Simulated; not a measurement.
AlP (zinc blende, F-43m), the unnamed program at the PBEsol level (PAW), all energies at zero smearing, with the estimated change up to a 700 eV cutoff added, with one set of potentials and settings (totals compare only within such a set). Cell of 2 atoms (1 P, 1 Al): -1265.736 eV.

```tsv
element	reference phase	E (eV/atom)
P	Cmce, 4 atoms in the cell	-740.0371
Al	Fm-3m, 1 atoms in the cell	-524.5507
```

Formation energy per atom, worked out: (-1265.736 − 1×(-740.0371) − 1×(-524.5507))/2 = -0.574 eV/atom (-55 kJ per mol of atoms), at 0 K, without zero-point energy or fitted corrections.

Measured, for comparison: ΔH_f (eV/atom) -0.85 [room temperature; 298 K; as given in Amanda Wang, Ryan Kingsbury, Matthew McDermott et al., Scientific Reports (2021), doi:10.1038/s41598-021-94550-5] against -0.57. The calculation is for a static lattice.

The PBEsol relaxation kept the symmetry of its start. The references are the lowest solids computed at this level, not always the standard phases.

Potentials: the later of the program's two PAW sets.
